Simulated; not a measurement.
Rock-salt TiC was calculated with HSE06 (PAW).

Run with plane-wave cutoff 520 eV, 14×14×14 k mesh, Fermi–Dirac smearing of a width set by the program, no spin polarisation, scalar-relativistic PAW data made under PBE.

Computed at the level's own relaxed cell.

Elastic tensor (GPa, Voigt notation, ions relaxed):

```
  551.6   138.1   138.1     0.0     0.0     0.0
  138.1   551.6   138.1     0.0     0.0     0.0
  138.1   138.1   551.6     0.0     0.0     0.0
    0.0     0.0     0.0   204.3     0.0     0.0
    0.0     0.0     0.0     0.0   204.3     0.0
    0.0     0.0     0.0     0.0     0.0   204.3
```

Worked from these constants: the tetragonal shear constant is C′ = (C11 − C12)/2 = 206.8 GPa against C44 = 204.3 GPa, so the C44 shear is the softer. The Zener ratio C44/C′ is 0.99 (1 for an isotropic solid), and the Cauchy pressure C12 − C44 is -66.2 GPa. With C11 + 2C12 = 827.8 GPa all three Born conditions hold; they don't test modes at the zone boundary.

Measured, for comparison: elastic constant C11 500 GPa (temperature not stated, not corrected to a static lattice, our sources range from 500 to 514; as tabulated in Jochym et al. (1999), arXiv:1301.6077); elastic constant C12 113 GPa (temperature not stated, not corrected to a static lattice, our sources range from 106 to 113; as tabulated in Jochym et al. (1999), arXiv:1301.6077); elastic constant C44 175 GPa (temperature not stated, not corrected to a static lattice; as tabulated in Jochym et al. (1999), arXiv:1301.6077). Computed (rounded) less measured: elastic constant C11 +10 % (+7 % to +10 % over the range), elastic constant C12 +22 % (+22 % to +30 % over the range), elastic constant C44 +17 %.

Note: hybrids on metals are sensitive to the k mesh.
